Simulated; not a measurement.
For cubic perovskite BaSnO₃, r²SCAN (plane waves, PAW) gives:

| Quantity | Result |
|---|---|
| lattice constant a | 4.131 Å |
| bulk modulus | 158 GPa |
| cohesive energy | 5.23 eV/atom |
| band gap at the measured cell | 1.71 eV |
| elastic constant C11 | 292 GPa |
| elastic constant C44 | 104 GPa |
| Voigt–Reuss–Hill shear modulus | 103 GPa |

Question: What does PBE0 (plane waves, PAW) give for the same quantities?

Answer: 
- lattice constant a: 4.121 Å (falls by 0.2 %)
- bulk modulus: 161 GPa (grows by 1.9 %)
- cohesive energy: 4.88 eV/atom (shrinks by 0.35 eV/atom)
- band gap at the measured cell: 3.38 eV (goes up by 1.67 eV)
- elastic constant C11: 295 GPa (grows by 1.0 %)
- elastic constant C44: 104 GPa (stays essentially unchanged)
- Voigt–Reuss–Hill shear modulus: 103 GPa (hardly moves)

For comparison: lattice constant a 4.116 Å (measured, temperature not stated, no zero-point or thermal correction; as tabulated in Lee et al. (2017), arXiv:1707.09778); band gap 2.95 eV (measured, temperature not stated, not corrected to a static lattice, indirect, from the absorption edge of a single crystal; as tabulated in Kim et al. (2012), arXiv:1207.0764).

Changes are worked out from the printed values.

Unless a cell is named, each level is at its own relaxed cell (r²SCAN 14.10, PBE0 13.99 Å³/atom).

Levels without +SOC leave out spin–orbit coupling, which shifts energies and cells of such heavy elements.

Spin–orbit coupling is included only where a level's name says +SOC; with heavier elements it mostly lowers gaps and can invert bands. Density-functional gaps are differences of (generalised) Kohn–Sham levels.

Caveats: the relaxation could not lower the start's symmetry, so the cell can be a saddle point above a distorted one (r²SCAN, PBE0). The program's density-functional and Hartree–Fock values are scalar-relativistic unless marked +SOC, with PAW data made under PBE.
